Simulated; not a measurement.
# BCO (doublet): inputs that go wrong at distance C1–B2 = 1.848 Å

2 inputs are run for BCO (doublet) as typed; the log has to tell whether the result can be used and what must change.

Program: an electronic-structure code, Gaussian basis. Level of theory: the settings change from run to run. These are calculated values, not measurements.

19 further runs of the same task are left out: 2 for a known fault of the program, 1 for a mislabelled method, 11 that didn't finish, 5 set aside as unsound or not needed.

## (1) The geometry

The geometry derives from a PBE0/def2-TZVP stationary point (not a proven minimum). One bond is set to the value named and the two fragments are kept rigid.

3 atoms, charge 0, spin multiplicity 2.

Atoms are counted from 1 here; the program's logs count them from 0.

Bond lengths: B2–O3 1.208 Å.

## (2) Input 1

The input, in.yaml:

```yaml
crystal:
  periodic: [false, false, false]
  atoms:
    - {symbol: C, position_ang: [0.000000, 0.000000, 1.634633]}
    - {symbol: B, position_ang: [0.000000, 0.000000, -0.213367]}
    - {symbol: O, position_ang: [0.000000, 0.000000, -1.421267]}
basis:
  gaussian: {orbitals: STO-3G}
magnetization: {spin_polarized: false, initial_magnetization: 2}
correlation: {active_space: {window: {electrons: 3, orbitals: 2}, fixed_orbitals: true}}
scf: {lower_state_search: full}
```

On the command line:

```
dft run in.yaml --threads 1 --pin off --events-out ev --progress --plain --max-ram 2393MiB
```

Output:

```text
Error: a molecule whose nuclei and cores have a total charge of 19 cannot have a net charge of 0 together with 2 unpaired electrons
```

Run time: 0.03 s. Hardware: 1 thread of Intel Xeon Platinum 8488C, shared host.

**Diagnosis.** The run was refused. The number of unpaired electrons doesn't fit the electron count. To mend it, make charge and initial_magnetization agree.

## (3) Input 2

The input, in.yaml:

```yaml
crystal:
  periodic: [false, false, false]
  atoms:
    - {symbol: C, position_ang: [0.000000, 0.000000, 1.634633]}
    - {symbol: B, position_ang: [0.000000, 0.000000, -0.213367]}
    - {symbol: O, position_ang: [0.000000, 0.000000, -1.421267]}
basis:
  gaussian: {orbitals: cc-pVDZ}
magnetization: {spin_polarized: false, initial_magnetization: 1}
correlation: {method: sc_nevpt2, electrons: valence, active_space: {window: {electrons: 3, orbitals: 3}, states: [{multiplicity: 2, irrep: 12, weights: [1]}]}}
```

Launched as before.

Output:

```text
Functional definition: HF
  name "HF"
  cite "Fock, Z. Phys. 61, 126 (1930) doi:10.1007/BF01340294"
  parent pbe
  exchange = exact_x
  correlation = 0
720 factors; integrals over basis functions are off by at most 1.8e-7 eV
mean field evaluation 1: about -3729.7704 eV, gradient 4.4e1 eV
mean field evaluation 2: about -3729.7728 eV, gradient 4.4e1 eV
mean field evaluation 4: about -3734.8356 eV, gradient 1.1e1 eV
mean field evaluation 8: about -3735.4382 eV, gradient 2.8e-1 eV
mean field evaluation 16: about -3735.4385 eV, gradient 2.4e-2 eV
mean field evaluation 32: about -3735.4334 eV, gradient 6.5e-1 eV
mean field -3735.43850096 eV, -137.2748329390 hartree, gradient 1.6e-6 eV, S^2 0.750000; 2 other end points of the search recorded, 0 dependent functions left out
reference -3735.43850096 eV, -137.2748329390 hartree; 10, 9 occupied and 32, 33 virtual orbitals, 720 factors
Error: the irrep 12 is not accepted for these orbitals, which take A1, B1, B2, A2, or 1 to 4
```

It took 0.45 s on 1 thread of Intel Xeon Platinum 8488C, shared host.

What is wrong: The run stopped with an error. The symmetry label isn't in the molecule's group. Cure: name an irrep that the log lists.

## (4) How the runs ended

```
input                level                ended                                                            cause    time
    1    CASCI(3,2)/STO-3G              refused  the number of unpaired electrons doesn't fit the electron count  0.03 s
    2  NEVPT2(3,3)/cc-pVDZ  stopped by an error                 the symmetry label isn't in the molecule's group  0.45 s
```

1 refused, 1 stopped by an error.
